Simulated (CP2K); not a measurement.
**C4H6 (SMILES C1C2CC12) at PBE0/TZV2P-MOLOPT-PBE0-GTH (core potential)**

Aim: the energy change on altering one bond length of C4H6 at PBE0/TZV2P-MOLOPT-PBE0-GTH (core potential), from 2 runs. 

Program for the calculation: CP2K 2026.2.

**The experiment to reproduce.**

From NIST CCCBDB, for the gas: dipole moment 0.68 D.

The results are compared with them further down.

## Step 1: The structure to begin with

C4H6: 10 atoms, total charge 0, spin state singlet. As SMILES, `C1C2CC12`. The coordinates come from a PBE0-D4/def2-TZVP relaxation.

Bond lengths: C1–C2 1.489 Å, C2–C3 1.489 Å, C1–C4 1.489 Å, C2–C4 1.478 Å, C3–C4 1.489 Å, C1–H5 1.086 Å, C1–H6 1.091 Å, C2–H7 1.078 Å, C3–H8 1.091 Å, C3–H9 1.086 Å, C4–H10 1.078 Å. Some angles: C1–C2–C3 98.3°, C1–C2–C4 60.3°, C3–C2–C4 60.3°, C2–C1–C4 59.5°, C2–C3–C4 59.5°, C1–C4–C2 60.3°, C1–C4–C3 98.3°, C2–C4–C3 60.3°, C1–C2–H7 130.1°, C3–C2–H7 130.1°.

## Step 2: A single-point energy at PBE0/TZV2P-MOLOPT-PBE0-GTH (core potential)

Input file mol.inp:

```
&GLOBAL
 PROJECT mol
 RUN_TYPE ENERGY
 PRINT_LEVEL MEDIUM
&END GLOBAL
&FORCE_EVAL
 METHOD QS
 &DFT
  BASIS_SET_FILE_NAME BASIS_MOLOPT_UZH
  BASIS_SET_FILE_NAME BASIS_ADMM_UZH
  POTENTIAL_FILE_NAME POTENTIAL_UZH
  &QS
   METHOD GPW
   EPS_DEFAULT 1.0E-10
  &END QS
  &MGRID
   CUTOFF 400
   REL_CUTOFF 50
   NGRIDS 4
  &END MGRID
  &POISSON
   PERIODIC NONE
   POISSON_SOLVER MULTIPOLE
  &END POISSON
  &SCF
   SCF_GUESS ATOMIC
   EPS_SCF 1.0E-06
   MAX_SCF 100
   ADDED_MOS 10
   &DIAGONALIZATION
    ALGORITHM STANDARD
   &END DIAGONALIZATION
   &MIXING
    METHOD DIRECT_P_MIXING
    ALPHA 0.4
   &END MIXING
  &END SCF
  &XC
   &XC_FUNCTIONAL
    &PBE
     SCALE_X 0.75
     SCALE_C 1.0
    &END PBE
   &END XC_FUNCTIONAL
   &HF
    FRACTION 0.25
    &SCREENING
     EPS_SCHWARZ 1.0E-09
    &END SCREENING
    &MEMORY
     MAX_MEMORY 1050
    &END MEMORY
   &END HF
  &END XC
  &AUXILIARY_DENSITY_MATRIX_METHOD
   ADMM_TYPE ADMMS
   EXCH_CORRECTION_FUNC PBEX
  &END AUXILIARY_DENSITY_MATRIX_METHOD
  &PRINT
   &MOMENTS
    PERIODIC F
    REFERENCE COM
    MAX_MOMENT 1
   &END MOMENTS
   &MO ON
    ENERGIES T
    OCCUPATION_NUMBERS T
    NDIGITS 6
    &EACH
     QS_SCF 0
    &END EACH
    ADD_LAST NUMERIC
   &END MO
   &HIRSHFELD OFF
   &END HIRSHFELD
  &END PRINT
 &END DFT
 &SUBSYS
  &CELL
   ABC 9.7 10.1 10.4
   PERIODIC NONE
  &END CELL
  &COORD
   C     -0.500360     0.926240    -0.506260
   C     -0.480080    -0.553570    -0.339790
   C      0.234320    -0.614330     0.965540
   C      0.762290     0.222750    -0.147350
   H     -0.581140     1.306650    -1.520300
   H     -0.999060     1.537560     0.247130
   H     -0.700790    -1.335320    -1.047900
   H     -0.206710    -0.123920     1.834450
   H      0.771970    -1.530770     1.190450
   H      1.699560     0.164700    -0.675970
  &END COORD
  &TOPOLOGY
   &CENTER_COORDINATES
   &END CENTER_COORDINATES
  &END TOPOLOGY
  &KIND C
   BASIS_SET ORB TZV2P-MOLOPT-PBE0-GTH-q4
   BASIS_SET AUX_FIT admm-tzp-q4
   POTENTIAL GTH-PBE0-q4
  &END KIND
  &KIND H
   BASIS_SET ORB TZV2P-MOLOPT-PBE0-GTH-q1
   BASIS_SET AUX_FIT admm-tzp-q1
   POTENTIAL GTH-PBE0-q1
  &END KIND
 &END SUBSYS
&END FORCE_EVAL
```

Launch:

```sh
OMP_NUM_THREADS=1 cp2k.psmp -i mol.inp > mol.out 2>&1
```

Standard output:

```text
CP2K| version string:                                       CP2K version 2026.2
[...]
 GLOBAL| Method name                                                        CP2K
[...]
 GLOBAL| Run type                                                         ENERGY
[...]
 DFT| Spin restricted Kohn-Sham (RKS) calculation                            RKS
 DFT| Multiplicity                                                             1
[...]
 DFT| Charge                                                                   0
[...]
 FUNCTIONAL| PBE:
 QS| Method:                                                                 GPW
[...]
 QS| Density cutoff [a.u.]:                                                200.0
[...]
 QS| Relative density cutoff [a.u.]:                                        25.0
[...]
                             - Atoms:                                         10
[...]
                             - Spherical basis functions:                    200
[...]
 Number of electrons:                                                         22
[...]
     1 P_Mix/Diag. 0.40E+00    4.0     2.08753725       -23.0767041546 -2.31E+01
[...]
    15 DIIS/Diag.  0.43E-06    2.6     0.00000056       -26.2535496195 -8.14E-12
  *** SCF run converged in    15 steps ***
[...]
  Overlap energy of the core charge distribution:               0.00000260825670
  Self energy of the core charge distribution:                -61.51835316534802
  Core Hamiltonian energy:                                     19.72185468274817
  Hartree energy:                                              24.70525722649746
  Exchange-correlation energy:                                 -7.06653854426422
  Hartree-Fock Exchange energy:                                -2.09577242743132
  Total energy:                                               -26.25354961954122
[...]
                     Mulliken Population Analysis
 #  Atom  Element  Kind  Atomic population                           Net charge
       1     C        1          4.105010                             -0.105010
       2     C        1          4.052434                             -0.052434
       3     C        1          4.104748                             -0.104748
       4     C        1          4.052057                             -0.052057
       5     H        2          0.945974                              0.054026
       6     H        2          0.949379                              0.050621
       7     H        2          0.947678                              0.052322
       8     H        2          0.949647                              0.050353
       9     H        2          0.945656                              0.054344
      10     H        2          0.947419                              0.052581
 # Total charge                             22.000000                 -0.000000
[...]
  Dipole moment [Debye]
    X=  0.3051352E+00 Y= -0.3533150E+00 Z= -0.5158643E+00  Total=      0.6957406
 ENERGY| Total FORCE_EVAL ( QS ) energy [hartree]            -26.253549619541218
[...]
```

Wall time 42 s (1 thread of Arm Neoverse V1, shared host); peak memory 0.97 GiB.

## Step 3: The distorted shape

Input file molecule.xyz:

```xyz
10

C     -0.435736     0.621911     0.304974
C     -0.415456    -0.857899     0.471444
C      0.298944    -0.918659     1.776774
C      0.826914    -0.081579     0.663884
H     -0.581140     1.306650    -1.520300
H     -0.934436     1.233231     1.058364
H     -0.636166    -1.639649    -0.236666
H     -0.142086    -0.428249     2.645684
H      0.836594    -1.835099     2.001684
H      1.764184    -0.139629     0.135264
```

Input file mol.inp:

```
&GLOBAL
  PROJECT mol
  RUN_TYPE ENERGY
  PRINT_LEVEL MEDIUM
&END GLOBAL

&FORCE_EVAL
  METHOD QS
  &DFT
    BASIS_SET_FILE_NAME BASIS_MOLOPT_UZH
    BASIS_SET_FILE_NAME BASIS_ADMM_UZH
    POTENTIAL_FILE_NAME POTENTIAL_UZH
    CHARGE 0
    MULTIPLICITY 1
    &QS
      METHOD GPW
      EPS_DEFAULT 1.0E-10
    &END QS
    &MGRID
      CUTOFF 400
      REL_CUTOFF 50
      NGRIDS 4
    &END MGRID
    &POISSON
      PERIODIC NONE
      POISSON_SOLVER MULTIPOLE
    &END POISSON
    &SCF
      SCF_GUESS ATOMIC
      EPS_SCF 1.0E-06
      MAX_SCF 80
      ADDED_MOS 3
      &DIAGONALIZATION
        ALGORITHM STANDARD
      &END DIAGONALIZATION
      &MIXING
        METHOD DIRECT_P_MIXING
        ALPHA 0.4
      &END MIXING
    &END SCF
    &XC
      &XC_FUNCTIONAL
        &PBE
          SCALE_X 0.75
          SCALE_C 1.0
        &END PBE
      &END XC_FUNCTIONAL
      &HF
        FRACTION 0.25
        &SCREENING
          EPS_SCHWARZ 1.0E-09
          SCREEN_ON_INITIAL_P F
        &END SCREENING
        &INTERACTION_POTENTIAL
          POTENTIAL_TYPE COULOMB
        &END INTERACTION_POTENTIAL
        &MEMORY
          MAX_MEMORY 1050
        &END MEMORY
      &END HF
    &END XC
    &AUXILIARY_DENSITY_MATRIX_METHOD
      ADMM_TYPE ADMMS
      EXCH_CORRECTION_FUNC PBEX
    &END AUXILIARY_DENSITY_MATRIX_METHOD
    &PRINT
      &MOMENTS
        PERIODIC F
        REFERENCE COM
        MAX_MOMENT 1
      &END MOMENTS
      &MO ON
        ENERGIES T
        OCCUPATION_NUMBERS T
        NDIGITS 6
        &EACH
          QS_SCF 0
        &END EACH
        ADD_LAST NUMERIC
      &END MO
      &HIRSHFELD OFF
      &END HIRSHFELD
    &END PRINT
  &END DFT
  &SUBSYS
    &CELL
      ABC [angstrom] 9.7 10.1 11.2
      PERIODIC NONE
    &END CELL
    &TOPOLOGY
      COORD_FILE_NAME molecule.xyz
      COORD_FILE_FORMAT XYZ
      &CENTER_COORDINATES
      &END CENTER_COORDINATES
    &END TOPOLOGY
    &KIND C
      BASIS_SET ORB TZV2P-MOLOPT-PBE0-GTH-q4
      BASIS_SET AUX_FIT admm-tzp-q4
      POTENTIAL GTH-PBE0-q4
    &END KIND
    &KIND H
      BASIS_SET ORB TZV2P-MOLOPT-PBE0-GTH-q1
      BASIS_SET AUX_FIT admm-tzp-q1
      POTENTIAL GTH-PBE0-q1
    &END KIND
  &END SUBSYS
&END FORCE_EVAL
```

Launch:

```sh
OMP_NUM_THREADS=1 cp2k.psmp -i mol.inp > mol.out 2>&1
```

Standard output, shortened:

```text
CP2K| version string:                                       CP2K version 2026.2
[...]
 GLOBAL| Method name                                                        CP2K
[...]
 GLOBAL| Run type                                                         ENERGY
[...]
 DFT| Spin restricted Kohn-Sham (RKS) calculation                            RKS
 DFT| Multiplicity                                                             1
[...]
 DFT| Charge                                                                   0
[...]
 FUNCTIONAL| PBE:
 QS| Method:                                                                 GPW
[...]
 QS| Density cutoff [a.u.]:                                                200.0
[...]
 QS| Relative density cutoff [a.u.]:                                        25.0
[...]
                             - Atoms:                                         10
[...]
                             - Spherical basis functions:                    200
[...]
 Number of electrons:                                                         22
[...]
     1 P_Mix/Diag. 0.40E+00    4.2     2.61351252       -22.7248206172 -2.27E+01
[...]
    18 DIIS/Diag.  0.48E-06    2.8     0.00000035       -26.1215033827 -6.15E-13
  *** SCF run converged in    18 steps ***
[...]
  Overlap energy of the core charge distribution:               0.00000221534994
  Self energy of the core charge distribution:                -61.51835316534802
  Core Hamiltonian energy:                                     19.31924973039404
  Hartree energy:                                              25.05203357747677
  Exchange-correlation energy:                                 -6.93084045158104
  Hartree-Fock Exchange energy:                                -2.04359528903858
  Total energy:                                               -26.12150338274689
[...]
                     Mulliken Population Analysis
 #  Atom  Element  Kind  Atomic population                           Net charge
       1     C        1          4.158436                             -0.158436
       2     C        1          4.034607                             -0.034607
       3     C        1          4.101479                             -0.101479
[...]
  Dipole moment [Debye]
    X=  0.5470814E+00 Y= -0.9710348E+00 Z=  0.4129200E+00  Total=      1.1885746
 ENERGY| Total FORCE_EVAL ( QS ) energy [hartree]            -26.121503382746887
[...]
```

Run time: 54 s. Hardware: 1 thread of Arm Neoverse V1, shared host; peak memory 1 GiB.

## Step 4: What came out

Level: PBE0/TZV2P-MOLOPT-PBE0-GTH (core potential).

```
                                                         quantity         value
                                        first shape: total energy  -26.25355 Eh
                                       first shape: dipole moment        0.70 D
                                         first shape: HOMO energy      -7.00 eV
                                         first shape: LUMO energy       2.54 eV
                                       first shape: HOMO–LUMO gap       9.54 eV
                                    distorted shape: total energy  -26.12150 Eh
                                   distorted shape: dipole moment        1.19 D
                                     distorted shape: HOMO energy      -7.16 eV
                                     distorted shape: LUMO energy      -1.57 eV
                                   distorted shape: HOMO–LUMO gap       5.60 eV
energy change with the C1–H5 bond stretched from 1.086 to 1.955 Å      3.593 eV
```

In words: With the C1–H5 bond stretched from 1.086 to 1.955 Å the energy rises by 3.59 eV (83 kcal/mol). A restricted reference can't describe the breaking bond well at this length. Experiment gives 0.68 D for the dipole moment (NIST CCCBDB), so the computed value is 0.02 D (2.3 %) too high.
